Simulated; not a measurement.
PtS2 (CdI2 type, P-3m1), DFT-r²SCAN with PAW potentials, all energies at zero smearing, with the estimated change up to a 700 eV cutoff added, with one set of potentials and settings (totals compare only within such a set). Cell of 3 atoms (1 Pt, 2 S): -14349.774 eV.

| element | reference phase | E (eV/atom) |
|---|---|---|
| Pt | Fm-3m, 1 atoms in the cell | -12536.7848 |
| S | P2/c, 32 atoms in the cell | -905.8156 |

Formation energy per atom, worked out: (-14349.774 − 1×(-12536.7848) − 2×(-905.8156))/3 = -0.453 eV/atom (-44 kJ per mol of atoms), at 0 K, without zero-point energy or fitted corrections.

Measured, for comparison: ΔH_f (eV/atom) -0.38 [room temperature; 298 K; as given in Yubo Zhang, Daniil A. Kitchaev, Julia Yang et al., npj Computational Materials (2018), doi:10.1038/s41524-018-0065-z] against -0.45. The calculation is for a static lattice.

Symmetry was held in the r²SCAN relaxation. The run is not spin-polarised. A crystal of weakly bound layers computed without a dispersion correction: the cell and the soft elastic constants depend strongly on that. The references are the lowest solids computed at this level, not always the standard phases. Scalar-relativistic: spin–orbit coupling is off unless named, which matters more the heavier the elements.

Potentials: the later of the program's two PAW sets.
